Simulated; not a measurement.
# C₂H₂N₂: geometry and frequencies

The task, for C₂H₂N₂: geometry and frequencies.

Method: the levels named in each step.

## (1) The structure to begin with

Bond lengths: C1–N2 1.139 Å, C3–N4 1.138 Å, C1–H5 1.059 Å, C3–H6 1.057 Å. Angles: N2–C1–H5 179.8°, N4–C3–H6 179.9°.

Structure file:

```xyz
6

C    -0.4386    0.3970   -1.5346
N    -0.7569    0.7646   -2.5647
C     0.7241   -0.6455    2.5622
N     0.4521   -0.4994    1.4673
H    -0.1434    0.0579   -0.5752
H     0.9777   -0.7835    3.5793
```

## (2) A rough first relaxation, PBE-D4/def2-SVP

File input.yaml:

```yaml
crystal:
  periodic: [false, false, false]
  atoms:
    - { symbol: C, position_ang: [-0.43865, 0.39701, -1.53458] }
    - { symbol: "N", position_ang: [-0.75692, 0.76464, -2.56466] }
    - { symbol: C, position_ang: [0.72406, -0.64547, 2.56222] }
    - { symbol: "N", position_ang: [0.45214, -0.49938, 1.46729] }
    - { symbol: H, position_ang: [-0.14343, 0.05794, -0.57523] }
    - { symbol: H, position_ang: [0.97769, -0.78349, 3.5793] }
basis:
  gaussian: { orbitals: def2-SVP }
hamiltonian:
  xc: pbe
  dispersion: d4
relax:
  f_tol: 0.03
  max_steps: 200
```

Launch:

```sh
$ dft run input.yaml --threads 4 --pin off --max-ram 10240MiB --backend cpu --events-out ev --progress --plain --runs-dir out
```

After this run come: Relaxation, PBE0-D4/def2-TZVPP; Frequencies, PBE0-D4/def2-TZVPP.

What does the calculation give? Wanted: C1–N2 at PBE0-D4/def2-TZVPP; C3–N4 at PBE0-D4/def2-TZVPP; frequencies at PBE0-D4/def2-TZVPP.

The runs gave:

| quantity | value |
| --- | --- |
| C1–N2 at PBE0-D4/def2-TZVPP | 1.146 Å |
| C3–N4 at PBE0-D4/def2-TZVPP | 1.144 Å |
| frequencies at PBE0-D4/def2-TZVPP | 50 to 3454 cm⁻¹ |

The geometry at PBE0-D4/def2-TZVPP gives a rotational constant B of 0.059507 cm⁻¹ for the commonest isotopes; measured is 0.058257 cm⁻¹ (quoted in “High‐Resolution Infrared Synchrotron Investigation of (HCN)2 and a Semi‐Experimental Determination of the Dissociation Energy D 0”, 2019, pmc:6916300), a miss of +2.1 %. Ground-state constants hold zero-point motion. A measured dipole moment of C2H2N2 is 6.023 D (quoted in “High‐Resolution Infrared Synchrotron Investigation of (HCN)2 and a Semi‐Experimental Determination of the Dissociation Energy D 0”, 2019, pmc:6916300); the calculated 6.94 D misses it by +15.2 %. That is PBE0-D4/def2-TZVPP. No mode is imaginary, so the geometry is a minimum.

**Sources of the measured values.**

“High‐Resolution Infrared Synchrotron Investigation of (HCN)2 and a Semi‐Experimental Determination of the Dissociation Energy D 0”, 2019, pmc:6916300 quotes, for the gas of C2H2N2: rotational constant 0.058257 cm⁻¹; dipole moment 6.023 ± 0.031 D.

Cost: 3 timed runs behind this (inputs of 6 atoms) needed 1.8 to 20 s of wall time each, on 4 threads of Intel Xeon Platinum 8488C (Sapphire Rapids). For example: PBE0-D4/def2-TZVPP relaxation, 6.4 s; PBE0-D4/def2-TZVPP vibrational analysis, 20 s. This isn't a like-for-like benchmark. The hosts were shared with other jobs. The program was a development build.
